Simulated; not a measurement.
**SiNH5 (singlet): correlated methods under varied settings at a displaced geometry (v2)**

Aim: run SiNH5 (singlet) at one geometry under a spread of methods and options, and see what each costs and gives.

Program: an electronic-structure code, Gaussian basis. Level of theory: the settings change from run to run. These are calculated values, not measurements.

11 further runs of the same task are left out: 3 that didn't finish, 8 set aside as unsound or not needed.

**1. The geometry**

The geometry is a PBE0/def2-TZVP stationary point (not a proven minimum) with its atoms shifted at random (size 0.100 Å).

7 atoms, charge 0, spin multiplicity 1.

Atoms are counted from 1 here; the program's logs count them from 0.

Bond lengths: Si1–N2 1.710 Å, Si1–H3 1.468 Å, Si1–H4 1.426 Å, Si1–H5 1.568 Å, N2–H6 1.087 Å, N2–H7 0.926 Å. Angles: N2–Si1–H3 111.1°, N2–Si1–H4 112.2°, N2–Si1–H5 106.1°, H3–Si1–H4 111.2°, H3–Si1–H5 103.1°, H4–Si1–H5 112.8°, Si1–N2–H6 122.3°, Si1–N2–H7 127.8°, H6–N2–H7 108.2°.

Geometry (Å):

```xyz
7
charge 0, multiplicity 1
Si    0.0438    0.0058    0.5724
N    -0.0558    0.0142   -1.1352
H     0.6512   -1.2389    1.0590
H     0.7343    1.1472    1.0772
H    -1.4316   -0.0926    1.0938
H    -0.1306   -0.9007   -1.7173
H    -0.2686    0.7262   -1.6873
```

**2. HF/def2-mTZVP**

Contents of in.yaml:

```yaml
crystal:
  periodic: [false, false, false]
  atoms:
    - {symbol: Si, position_ang: [0.043831, 0.005807, 0.572386]}
    - {symbol: N, position_ang: [-0.055847, 0.014181, -1.135154]}
    - {symbol: H, position_ang: [0.651198, -1.238928, 1.059020]}
    - {symbol: H, position_ang: [0.734304, 1.147172, 1.077234]}
    - {symbol: H, position_ang: [-1.431554, -0.092647, 1.093771]}
    - {symbol: H, position_ang: [-0.130566, -0.900702, -1.717340]}
    - {symbol: H, position_ang: [-0.268643, 0.726246, -1.687280]}
basis:
  gaussian: {orbitals: def2-mTZVP}
magnetization: {spin_polarized: true, initial_magnetization: 0}
hamiltonian: {xc: hf}
scf: {lower_state_search: light}
output: {forces: true, orbitals: {seedname: orbitals}}
```

Command:

```
> dft run in.yaml --threads 1 --pin off --events-out ev --progress --plain --max-ram 2176MiB
```

Output:

```text
Functional definition: HF
  name "HF"
  cite "Fock, Z. Phys. 61, 126 (1930) doi:10.1007/BF01340294"
  parent pbe
  exchange = exact_x
  correlation = 0
519 factors; integrals over basis functions are off by at most 1.3e-3 eV
mean field evaluation 1: about -9420.9648 eV, gradient 2.4e1 eV
mean field evaluation 2: about -9420.9646 eV, gradient 2.4e1 eV
mean field evaluation 4: about -9423.4168 eV, gradient 1.7e0 eV
mean field evaluation 8: about -9423.4396 eV, gradient 3.1e-4 eV
mean field -9423.43960305 eV, -346.3050179754 hartree, gradient 1.6e-5 eV, S^2 0.000000; 0 other end points of the search recorded, 0 dependent functions left out
the calculation of the forces begins
reference -9423.43960305 eV, -346.3050179754 hartree; 13, 13 occupied and 43, 43 virtual orbitals, 519 factors
Total energy: -9423.43960305 eV, -346.3050179754 hartree
Atom 0 at     0.043831     0.005807     0.572386 Å, force    -2.587466    -1.250027    -0.128983 eV/Å
Atom 1 at    -0.055847     0.014181    -1.135154 Å, force     1.287589    -6.383254     0.171875 eV/Å
Atom 2 at     0.651198    -1.238928     1.059020 Å, force     0.302678    -0.023317    -0.127407 eV/Å
Atom 3 at     0.734304     1.147172     1.077234 Å, force     0.363236     0.818971     0.331067 eV/Å
Atom 4 at    -1.431554    -0.092647     1.093771 Å, force     1.359370     0.417392     0.024812 eV/Å
Atom 5 at    -0.130566    -0.900702    -1.717340 Å, force     0.272314     2.777522     2.096954 eV/Å
Atom 6 at    -0.268643     0.726246    -1.687280 Å, force    -0.997720     3.642713    -2.368319 eV/Å
Dipole moment:     0.025010     0.025015    -0.234380 e Å
```

Run time: 0.48 s. Hardware: 1 thread of Arm Neoverse V1, shared host.

From the report: ⟨S²⟩ of the determinant 0.000 (pure singlet: 0.00).

**3. NEVPT2(2,2)/STO-3G**

in.yaml: that of step 2 with these lines changed.

```diff
@@ -11,6 +11,4 @@
 basis:
-  gaussian: {orbitals: def2-mTZVP}
-magnetization: {spin_polarized: true, initial_magnetization: 0}
-hamiltonian: {xc: hf}
-scf: {lower_state_search: light}
-output: {forces: true, orbitals: {seedname: orbitals}}
+  gaussian: {orbitals: STO-3G, point_charges: [{charge: 0.50, position_ang: [5.222, -0.832, -0.630]}]}
+correlation: {method: sc_nevpt2, electrons: outside_noble_gas, active_space: {window: {electrons: 2, orbitals: 2}, states: [{multiplicity: 1, weights: [1, 1, 1]}]}}
+output: {forces: true}
```

The command is unchanged.

Output:

```text
Functional definition: HF
  name "HF"
  cite "Fock, Z. Phys. 61, 126 (1930) doi:10.1007/BF01340294"
  parent pbe
  exchange = exact_x
  correlation = 0
332 factors; integrals over basis functions are off by at most 2.7e-8 eV
mean field evaluation 1: about -9311.5858 eV, gradient 1.5e1 eV
mean field evaluation 2: about -9311.6164 eV, gradient 1.5e1 eV
mean field evaluation 4: about -9312.3338 eV, gradient 6.2e-1 eV
mean field evaluation 8: about -9312.3354 eV, gradient 1.1e-6 eV
mean field -9312.33537223 eV, -342.2220128018 hartree, gradient 1.5e-6 eV, S^2 0.000000; 0 other end points of the search recorded, 0 dependent functions left out
reference -9312.33537223 eV, -342.2220128018 hartree; 13, 13 occupied and 6, 6 virtual orbitals, 332 factors
state -9311.91029550 eV, -342.2063915202 hartree
state -9300.97007710 eV, -341.8043459096 hartree
state -9286.47235421 eV, -341.2715644201 hartree
state -9311.91029550 eV, -342.2063915202 hartree; corrected -9314.61518872 eV, -342.3057945126 hartree
state -9300.97007710 eV, -341.8043459096 hartree; corrected -9303.71316960 eV, -341.9051526996 hartree
state -9286.47235421 eV, -341.2715644201 hartree; corrected -9290.24213447 eV, -341.4101012896 hartree
the calculation of the forces begins
WARN: the results are in doubt because a perturber lies 5.317 eV below the state at -9286.47235421 eV, -341.2715644201 hartree; its orbitals belong in the active space
Total energy: -9302.85683093 eV, -341.8736828339 hartree
Atom 0 at     0.043831     0.005807     0.572386 Å, force     1.366237    -0.408032     7.941905 eV/Å
Atom 1 at    -0.055847     0.014181    -1.135154 Å, force     0.614533    -4.488631     1.785369 eV/Å
Atom 2 at     0.651198    -1.238928     1.059020 Å, force    -0.225708     0.695910     0.159920 eV/Å
Atom 3 at     0.734304     1.147172     1.077234 Å, force    -0.329152     0.421552     1.596821 eV/Å
Atom 4 at    -1.431554    -0.092647     1.093771 Å, force     0.925692     0.465040    -0.375533 eV/Å
Atom 5 at    -0.130566    -0.900702    -1.717340 Å, force    -0.317064    -5.455045    -4.592424 eV/Å
Atom 6 at    -0.268643     0.726246    -1.687280 Å, force    -2.026151     8.775079    -6.526804 eV/Å
Dipole moment:    -0.125708     0.178972    -0.234777 e Å
In doubt: a perturber lies 5.317 eV below the state at -9286.47235421 eV, -341.2715644201 hartree; its orbitals belong in the active space
```

Wall time 0.39 s (1 thread of Arm Neoverse V1, shared host).

From the report: 4 determinants; active occupations (of the averaged states) 1.00, 1.00. The program marks this result as in doubt; its last lines say why.

**4. HF/STO-3G**

in.yaml: that of step 3 with these lines changed.

```diff
@@ -11,4 +11,5 @@
 basis:
-  gaussian: {orbitals: STO-3G, point_charges: [{charge: 0.50, position_ang: [5.222, -0.832, -0.630]}]}
-correlation: {method: sc_nevpt2, electrons: outside_noble_gas, active_space: {window: {electrons: 2, orbitals: 2}, states: [{multiplicity: 1, weights: [1, 1, 1]}]}}
-output: {forces: true}
+  gaussian: {orbitals: STO-3G}
+magnetization: {spin_polarized: false}
+hamiltonian: {xc: hf}
+output: {orbitals: {seedname: orbitals}}
```

Launched as before.

Output:

```text
Functional definition: HF
  name "HF"
  cite "Fock, Z. Phys. 61, 126 (1930) doi:10.1007/BF01340294"
  parent pbe
  exchange = exact_x
  correlation = 0
226 factors; integrals over basis functions are off by at most 3.2e-5 eV
mean field evaluation 1: about -9311.5666 eV, gradient 1.5e1 eV
mean field evaluation 2: about -9311.6064 eV, gradient 1.5e1 eV
mean field evaluation 4: about -9312.3223 eV, gradient 6.3e-1 eV
mean field evaluation 8: about -9312.3240 eV, gradient 6.1e-6 eV
mean field -9312.32395017 eV, -342.2215930490 hartree, gradient 3.0e-5 eV, S^2 0.000000; 0 other end points of the search recorded, 0 dependent functions left out
reference -9312.32395017 eV, -342.2215930490 hartree; 13, 13 occupied and 6, 6 virtual orbitals, 226 factors
Total energy: -9312.32395017 eV, -342.2215930490 hartree
```

It took 0.09 s on 1 thread of Arm Neoverse V1, shared host.

**5. CCSD(T)/6-31G***

in.yaml: that of step 4 with these lines changed.

```diff
@@ -11,5 +11,7 @@
 basis:
-  gaussian: {orbitals: STO-3G}
+  gaussian: {orbitals: "6-31G*", fitting: {mean_field: def2-universal-jkfit}}
 magnetization: {spin_polarized: false}
-hamiltonian: {xc: hf}
-output: {orbitals: {seedname: orbitals}}
+hamiltonian: {xc: {name: B3LYP}}
+correlation: {method: ccsd_t, electrons: outside_noble_gas}
+accuracy: high
+scf: {omitted_lower_state_checks: [cluster_reference]}
```

The command is unchanged.

Output:

```text
Functional definition: B3LYP
  name "B3LYP"
  cite "Stephens, Devlin, Chabalowski & Frisch, J. Phys. Chem. 98, 11623 (1994) doi:10.1021/j100096a001"
  cite "Becke, Phys. Rev. A 38, 3098 (1988) doi:10.1103/PhysRevA.38.3098"
  cite "Lee, Yang & Parr, Phys. Rev. B 37, 785 (1988) doi:10.1103/PhysRevB.37.785"
  cite "Vosko, Wilk & Nusair, Can. J. Phys. 58, 1200 (1980) doi:10.1139/p80-159"
  parameter a0 = 0.2
  parameter ax = 0.72
  parameter ac = 0.81
  exchange = (1 - a0 - ax)*slater_x + ax*b88_x + a0*exact_x
  correlation = (1 - ac)*vwn_rpa_c + ac*lyp_c
these checks for a lower state are left out or cut short: cluster_reference
295 factors; integrals over basis functions are off by at most 9.2e-2 eV
mean field evaluation 1: about -9443.2211 eV, gradient 5.4e1 eV
mean field evaluation 2: about -9443.2224 eV, gradient 5.4e1 eV
mean field evaluation 4: about -9448.8633 eV, gradient 5.4e0 eV
mean field evaluation 8: about -9448.9461 eV, gradient 1.4e-2 eV
mean field evaluation 16: about -9448.9461 eV, gradient 8.0e-8 eV
mean field -9448.94612537 eV, -347.2423653817 hartree, gradient 8.0e-8 eV, S^2 0.000000; 0 other end points of the search recorded, 0 dependent functions left out
6 core orbitals not correlated: weight in the atoms' cores, before any rotation towards them, 1.000 or more for the frozen orbitals, at most 0.000 for the correlated occupied ones
reference -9421.98944929 eV, -346.2517258075 hartree; 7, 7 occupied and 31, 31 virtual orbitals, 295 factors
second order -6.87773892 eV of doubles, -0.21053629 eV of singles
cycle   1  -7.45200349 eV  change   -3.7e-1 eV  update   5.9e-2
cycle   2  -7.67146389 eV  change   -2.2e-1 eV  update   1.8e-2
cycle   3  -7.71154382 eV  change   -4.0e-2 eV  update   6.2e-3
cycle   4  -7.71245620 eV  change   -9.1e-4 eV  update   1.5e-3
cycle   5  -7.71246022 eV  change   -4.0e-6 eV  update   4.3e-4
cycle   6  -7.71245491 eV  change    5.3e-6 eV  update   1.2e-4
cycle   7  -7.71244001 eV  change    1.5e-5 eV  update   2.9e-5
cycle   8  -7.71243930 eV  change    7.1e-7 eV  update   1.1e-5
cycle   9  -7.71243978 eV  change   -4.8e-7 eV  update   4.1e-6
cycle  10  -7.71243890 eV  change    8.8e-7 eV  update   1.3e-6
cycle  11  -7.71243947 eV  change   -5.6e-7 eV  update   4.3e-7
cycle  12  -7.71243931 eV  change    1.6e-7 eV  update   1.4e-7
cycle  13  -7.71243941 eV  change   -1.0e-7 eV  update   5.3e-8
cycle  14  -7.71243943 eV  change   -2.1e-8 eV  update   2.8e-8
cycle  15  -7.71243944 eV  change   -7.9e-9 eV  update   1.8e-8
cycle  16  -7.71243964 eV  change   -2.0e-7 eV  update   8.1e-8
cycle  17  -7.71243964 eV  change   -3.1e-9 eV  update   2.1e-8
cycle  18  -7.71243965 eV  change   -9.3e-9 eV  update   5.7e-9
cycle  19  -7.71243965 eV  change  -6.7e-10 eV  update   1.9e-9
cycle  20  -7.71243965 eV  change   9.1e-11 eV  update  5.9e-10
perturbative correction -0.15903960 eV, -0.0058445975 hartree
Total energy: -9429.86092854 eV, -346.5409973346 hartree
Checks for a lower state left out: cluster_reference
```

It took 2.9 s on 1 thread of Arm Neoverse V1, shared host.

From the report: correlation -7.8715 eV; T1 0.010; largest double amplitude 0.03. The orbitals are Kohn-Sham ones, so correlation energy and T1 don't compare with those on Hartree-Fock orbitals.

**6. CISD/STO-3G**

in.yaml: that of step 5 with these lines changed.

```diff
@@ -11,7 +11,3 @@
 basis:
-  gaussian: {orbitals: "6-31G*", fitting: {mean_field: def2-universal-jkfit}}
-magnetization: {spin_polarized: false}
-hamiltonian: {xc: {name: B3LYP}}
-correlation: {method: ccsd_t, electrons: outside_noble_gas}
-accuracy: high
-scf: {omitted_lower_state_checks: [cluster_reference]}
+  gaussian: {orbitals: STO-3G}
+correlation: {active_space: {ras: {orbitals: [13, 0, 6], electrons: 26, max_holes: 2, max_particles: 2}, fixed_orbitals: true}}
```

Same command.

Output:

```text
Functional definition: HF
  name "HF"
  cite "Fock, Z. Phys. 61, 126 (1930) doi:10.1007/BF01340294"
  parent pbe
  exchange = exact_x
  correlation = 0
226 factors; integrals over basis functions are off by at most 3.2e-5 eV
mean field evaluation 1: about -9311.5666 eV, gradient 1.5e1 eV
mean field evaluation 2: about -9311.6064 eV, gradient 1.5e1 eV
mean field evaluation 4: about -9312.3223 eV, gradient 6.3e-1 eV
mean field evaluation 8: about -9312.3240 eV, gradient 1.0e-6 eV
mean field -9312.32395017 eV, -342.2215930490 hartree, gradient 1.4e-6 eV, S^2 0.000000; 0 other end points of the search recorded, 0 dependent functions left out
reference -9312.32395017 eV, -342.2215930490 hartree; 13, 13 occupied and 6, 6 virtual orbitals, 226 factors
state -9315.40258147 eV, -342.3347306624 hartree
Total energy: -9315.40258147 eV, -342.3347306624 hartree
```

Wall time 0.27 s (1 thread of Arm Neoverse V1, shared host).

From the report: 8,581 determinants.

**7. BCCD on RHF/cc-pVDZ**

in.yaml: that of step 6 with these lines changed.

```diff
@@ -11,3 +11,7 @@
 basis:
-  gaussian: {orbitals: STO-3G}
-correlation: {active_space: {ras: {orbitals: [13, 0, 6], electrons: 26, max_holes: 2, max_particles: 2}, fixed_orbitals: true}}
+  gaussian: {orbitals: cc-pVDZ}
+magnetization: {spin_polarized: false}
+hamiltonian: {pseudopotentials: {relativity: none}}
+correlation: {method: bccd, electrons: valence}
+scf: {lower_state_search: off}
+output: {forces: true}
```

Same command.

Output:

```text
Functional definition: HF
  name "HF"
  cite "Fock, Z. Phys. 61, 126 (1930) doi:10.1007/BF01340294"
  parent pbe
  exchange = exact_x
  correlation = 0
these checks for a lower state are left out or cut short: starts, cluster_reference, orbital_swaps, neighbouring_geometries, increment
533 factors; integrals over basis functions are off by at most 1.2e-3 eV
mean field evaluation 1: about -9420.9288 eV, gradient 2.9e1 eV
mean field evaluation 2: about -9420.9307 eV, gradient 2.9e1 eV
mean field evaluation 4: about -9422.8929 eV, gradient 2.2e0 eV
mean field evaluation 8: about -9422.9123 eV, gradient 2.2e-4 eV
mean field -9422.91227435 eV, -346.2856390032 hartree, gradient 2.0e-6 eV, S^2 0.000000; 0 other end points of the search recorded, 0 dependent functions left out
6 core orbitals not correlated: weight in the atoms' cores, before any rotation towards them, 1.000 or more for the frozen orbitals, at most 0.000 for the correlated occupied ones
reference -9422.91227435 eV, -346.2856390032 hartree; 7, 7 occupied and 44, 44 virtual orbitals, 533 factors
second order -7.65368996 eV of doubles, -0.00000000 eV of singles
cycle   1  -8.31761525 eV  change   -6.6e-1 eV  update   6.3e-2
cycle   2  -8.57918881 eV  change   -2.6e-1 eV  update   1.9e-2
cycle   3  -8.60586019 eV  change   -2.7e-2 eV  update   6.6e-3
cycle   4  -8.60251029 eV  change    3.3e-3 eV  update   1.9e-3
cycle   5  -8.60225540 eV  change    2.5e-4 eV  update   6.8e-4
cycle   6  -8.60209307 eV  change    1.6e-4 eV  update   2.0e-4
cycle   7  -8.60203961 eV  change    5.3e-5 eV  update   5.5e-5
cycle   8  -8.60202963 eV  change    1.0e-5 eV  update   2.0e-5
cycle   9  -8.60203134 eV  change   -1.7e-6 eV  update   5.4e-6
the calculation of the forces begins
Total energy: -9431.51430570 eV, -346.6017578243 hartree
Atom 0 at     0.043831     0.005807     0.572386 Å, force    -2.556859    -1.158894     0.329916 eV/Å
Atom 1 at    -0.055847     0.014181    -1.135154 Å, force     1.619468    -6.511107     0.413679 eV/Å
Atom 2 at     0.651198    -1.238928     1.059020 Å, force     0.416343    -0.313206    -0.008745 eV/Å
Atom 3 at     0.734304     1.147172     1.077234 Å, force     0.546136     1.073180     0.454780 eV/Å
Atom 4 at    -1.431554    -0.092647     1.093771 Å, force     1.045047     0.354832     0.171936 eV/Å
Atom 5 at    -0.130566    -0.900702    -1.717340 Å, force     0.199900     2.112155     1.671385 eV/Å
Atom 6 at    -0.268643     0.726246    -1.687280 Å, force    -1.270036     4.443041    -3.032950 eV/Å
Dipole moment:     0.027730     0.015263    -0.268637 e Å
Checks for a lower state left out: starts, cluster_reference, orbital_swaps, neighbouring_geometries, increment
```

Wall time 2.2 s (1 thread of Arm Neoverse V1, shared host).

From the report: correlation -8.6020 eV; largest double amplitude 0.03.

**8. All runs side by side**

 † marks a result that the program doubts.

| level | correlated | functions | energy (eV) | time |
| --- | --- | --- | --- | --- |
| HF/def2-mTZVP |  | 56 | -9423.4396 | 0.48 s |
| NEVPT2(2,2)/STO-3G (mean of several states, beside a point charge) † | outside noble gas | 19 | -9302.8568 | 0.39 s |
| HF/STO-3G |  | 19 | -9312.3240 | 0.09 s |
| CCSD(T)/6-31G* (on B3LYP orbitals) | outside noble gas | 44 | -9429.8609 | 2.9 s |
| CISD/STO-3G | all | 19 | -9315.4026 | 0.27 s |
| BCCD on RHF/cc-pVDZ | valence | 57 | -9431.5143 | 2.2 s |

**9. Summary of results**

| quantity | value |
| --- | --- |
| runs | 6 |
| quickest | HF/STO-3G, 0.09 s |
| slowest | CCSD(T)/6-31G* (on B3LYP orbitals), 2.9 s |

What this shows: Total energies in different bases, with other cores or another treatment of relativity can't be set against each other. CCSD(T)/6-31G* (on B3LYP orbitals) took 32 times as long as HF/STO-3G; the jobs differ in more than the method.
